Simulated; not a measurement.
# AlH2S (quartet): from Hartree-Fock to the top rungs, def2-QZVPP

Aim: climb from Hartree-Fock through coupled cluster for AlH2S (quartet) at one geometry and basis, and see what each rung misses.

Computed with an electronic-structure code, Gaussian basis. Level: def2-QZVPP, core rule «outside noble gas», up to 10 orbitals frozen.

The runs, in order: UHF; ROHF; CCSD(T) on UHF.

### Step 1. The geometry

The geometry is a PBE0/def2-TZVP stationary point (not a proven minimum).

4 atoms, charge 0, spin multiplicity 4.

Atoms are counted from 1 here; the program's logs count them from 0.

Bond lengths: Al1–S2 2.200 Å, Al1–H3 1.767 Å, Al1–H4 1.767 Å. Angles: S2–Al1–H3 67.9°, S2–Al1–H4 67.9°, H3–Al1–H4 135.8°.

Geometry (Å):

```tsv
atom	x (Å)	y (Å)	z (Å)
Al1	0.00000	0.00000	1.17734
S2	0.00000	0.00000	-1.02290
H3	0.00000	1.63691	0.51238
H4	0.00000	-1.63691	0.51238
```

In the tables R marks a restricted open-shell determinant and U an unrestricted one; energies count from the table's Hartree-Fock row.

### Step 2. UHF

The input, in.yaml:

```yaml
crystal:
  periodic: [false, false, false]
  atoms:
    - {symbol: Al, position_ang: [0.000000, 0.000000, 1.177341]}
    - {symbol: S, position_ang: [0.000000, 0.000000, -1.022903]}
    - {symbol: H, position_ang: [0.000000, 1.636908, 0.512382]}
    - {symbol: H, position_ang: [0.000000, -1.636908, 0.512382]}
basis:
  gaussian: {orbitals: "def2-QZVPP.json"}
magnetization: {spin_polarized: true, initial_magnetization: 3}
hamiltonian: {xc: hf}
output: {orbitals: {seedname: orbitals}}
```

Run with:

```console
dft run in.yaml --threads 1 --pin off --events-out ev --progress --plain --max-ram 2393MiB
```

The program printed:

```text
Functional definition: HF
  name "HF"
  cite "Fock, Z. Phys. 61, 126 (1930) doi:10.1007/BF01340294"
  parent pbe
  exchange = exact_x
  correlation = 0
992 factors; their error is unknown
mean field evaluation 1: about -17427.7897 eV, gradient 8.8e0 eV
mean field evaluation 2: about -17428.6810 eV, gradient 3.9e0 eV
mean field evaluation 4: about -17428.9600 eV, gradient 6.9e-1 eV
mean field evaluation 8: about -17428.9763 eV, gradient 6.8e-2 eV
mean field evaluation 16: about -17428.3690 eV, gradient 5.5e0 eV
mean field evaluation 32: about -17428.4004 eV, gradient 7.2e-1 eV
mean field evaluation 64: about -17429.0664 eV, gradient 1.4e-5 eV
mean field -17429.06642919 eV, -640.5063774271 hartree, gradient 1.3e-5 eV, S^2 3.807708; 2 other end points of the search recorded, 0 dependent functions left out
reference -17429.06642919 eV, -640.5063774271 hartree; 17, 14 occupied and 183, 186 virtual orbitals, 992 factors
Total energy: -17429.06642919 eV, -640.5063774271 hartree
```

It took 13 s on 1 thread of Arm Neoverse V2, shared host; peak memory 0.5 GiB.

From the report: ⟨S²⟩ of the determinant 3.808 (pure quartet: 3.75).

### Step 3. ROHF

in.yaml: that of step 2 with these lines changed.

```diff
@@ -9,3 +9,3 @@
   gaussian: {orbitals: "def2-QZVPP.json"}
-magnetization: {spin_polarized: true, initial_magnetization: 3}
+magnetization: {spin_polarized: false, initial_magnetization: 3}
 hamiltonian: {xc: hf}
```

Same command.

The program printed:

```text
Functional definition: HF
  name "HF"
  cite "Fock, Z. Phys. 61, 126 (1930) doi:10.1007/BF01340294"
  parent pbe
  exchange = exact_x
  correlation = 0
992 factors; their error is unknown
mean field evaluation 1: about -17427.6079 eV, gradient 9.0e0 eV
mean field evaluation 2: about -17428.2219 eV, gradient 5.9e0 eV
mean field evaluation 4: about -17428.4925 eV, gradient 1.0e0 eV
mean field evaluation 8: about -17428.5353 eV, gradient 1.1e-1 eV
mean field evaluation 16: about -17428.6256 eV, gradient 7.6e-5 eV
mean field evaluation 32: about -17427.9086 eV, gradient 6.8e-1 eV
mean field evaluation 64: about -17427.8927 eV, gradient 3.6e-1 eV
mean field evaluation 96: about -17428.6256 eV, gradient 5.3e-5 eV
mean field -17428.62556878 eV, -640.4901761059 hartree, gradient 5.3e-5 eV, S^2 3.750000; 3 other end points of the search recorded, 0 dependent functions left out
reference -17428.62556878 eV, -640.4901761059 hartree; 17, 14 occupied and 183, 186 virtual orbitals, 992 factors
Total energy: -17428.62556878 eV, -640.4901761059 hartree
```

Run time: 14 s. Hardware: 1 thread of Arm Neoverse V2, shared host; peak memory 0.49 GiB.

### Step 4. CCSD(T) on UHF

in.yaml: that of step 3 with these lines changed.

```diff
@@ -9,4 +9,3 @@
   gaussian: {orbitals: "def2-QZVPP.json"}
-magnetization: {spin_polarized: false, initial_magnetization: 3}
-hamiltonian: {xc: hf}
-output: {orbitals: {seedname: orbitals}}
+magnetization: {spin_polarized: true, initial_magnetization: 3}
+correlation: {method: ccsd_t, electrons: outside_noble_gas}
```

Run with:

```console
dft run in.yaml --threads 4 --pin off --events-out ev --progress --plain --max-ram 9574MiB
```

The program printed, shortened:

```text
Functional definition: HF
  name "HF"
  cite "Fock, Z. Phys. 61, 126 (1930) doi:10.1007/BF01340294"
  parent pbe
[...]
1163 factors; integrals over basis functions are off by at most 9.0e-4 eV
[...]
mean field -17429.06674540 eV, -640.5063890475 hartree, gradient 2.5e-6 eV, S^2 3.807708; 11 other end points of the search recorded, 0 dependent functions left out
determinant -17429.06674540 eV, -640.5063890475 hartree, with singles and doubles -17436.70386699 eV, -640.7870480894 hartree
determinant -17428.25279883 eV, -640.4764770630 hartree, with singles and doubles -17435.87586413 eV, -640.7566195457 hartree
determinant -17427.17583103 eV, -640.4368992263 hartree, with singles and doubles -17434.73511962 eV, -640.7146979582 hartree
determinant -17426.88895421 eV, -640.4263566977 hartree, with singles and doubles -17434.76942872 eV, -640.7159587941 hartree
determinant -17426.75876949 eV, -640.4215724974 hartree, with singles and doubles -17434.43869669 eV, -640.7038046163 hartree
determinant -17426.60980262 eV, -640.4160980658 hartree, with singles and doubles -17434.07371212 eV, -640.6903916808 hartree
determinant -17425.58624764 eV, -640.3784831142 hartree, with singles and doubles -17433.42942296 eV, -640.6667144908 hartree
10 core orbitals not correlated: weight in the atoms' cores, before any rotation towards them, 1.000 or more for the frozen orbitals, at most 0.000 for the correlated occupied ones
reference -17429.06674540 eV, -640.5063890475 hartree; 7, 4 occupied and 183, 186 virtual orbitals, 1163 factors
second order -6.54061340 eV of doubles, -0.00000000 eV of singles
cycle   1  -7.43248667 eV  change   -6.0e-1 eV  update   2.5e-2
[...]
cycle  10  -7.46345430 eV  change   -4.9e-7 eV  update   6.9e-6
perturbative correction -0.40736253 eV, -0.0149702969 hartree
Total energy: -17436.93756223 eV, -640.7956362311 hartree
```

Run time: 26 s. Hardware: 4 threads of Arm Neoverse V2, shared host; peak memory 2.5 GiB.

From the report: ⟨S²⟩ of the determinant 3.808 (pure quartet: 3.75); correlation -7.8708 eV; T1 0.029; largest double amplitude 0.04.

### Step 5. The ladder

No level here is safe as a reference; UCCSD(T) serves as a yardstick only. 

```tsv
method	energy from the lowest ROHF (meV)	from UCCSD(T) (meV)	time
ROHF	0.0	+8312.0	
UHF	-441.2	+7870.8	
UMP2	-6981.8	+1330.2	
UCCSD	-7904.6	+407.4	
UCCSD(T)	-8312.0	0	26 s
```

### Step 6. What came out

| quantity | value |
| --- | --- |
| UCCSD(T) from the ROHF energy | -8.3120 eV |
| UMP2 from UCCSD(T) | +1330.2 meV |
